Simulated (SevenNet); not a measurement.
## Rock-salt NiO

Computed with the machine-learned potential SevenNet-0 (trained on PBE and PBE+U data).

Cell: relaxed at this level.

```
Property                                 Result
---------------------------------  ------------
equilibrium volume per atom        9.41 Å³/atom
lattice constant a (pseudo-cubic)       4.222 Å
```

Measured, for comparison: equilibrium volume per atom 9.07 Å³/atom, lattice constant a 4.170 Å (5 K, zero-point motion not removed, pseudo-cubic cell; as tabulated in Yang et al. (2022), arXiv:2205.02972). Computed (rounded) less measured: equilibrium volume per atom +3.7 %, lattice constant a +1.2 %.

A machine-learned potential is trained on density-functional data: it inherits that level's misses and adds fitting errors of its own.
